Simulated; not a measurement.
According to plane-wave PAW PBE, Al4C3 in the trigonal phase (R-3m; Al on 6c, Al on 6c, C on 6c, C on 3a) relaxes to a = 3.355 Å, c = 25.122 Å. C on 3a has 6 nearest neighbours from 2.18 Å (octahedral). Its formation energy from the elements is -0.089 eV/atom, with no fitted shifts.

It is gapped at this level: 1.33 eV (indirect). The valence maximum lies at Γ and the conduction minimum at L (3 equivalent valleys).

Measured, for comparison: ΔH_f (eV/atom) -0.32 [room temperature; 298 K; as given in Amanda Wang, Ryan Kingsbury, Matthew McDermott et al., Scientific Reports (2021), doi:10.1038/s41598-021-94550-5] against -0.09. The calculation is for a static lattice.

The workflow started from a Materials Project entry (that database holds measured and hypothetical structures alike); the Crystallography Open Database files this formula in space group No. 166, but the cells were not matched. Its standing as an ambient phase is unchecked. The PBE relaxation kept the symmetry of its start; its stability against distortions is not shown here. The references are the lowest solids computed at this level, not always the standard phases.

Potentials: the later of the program's two PAW sets.
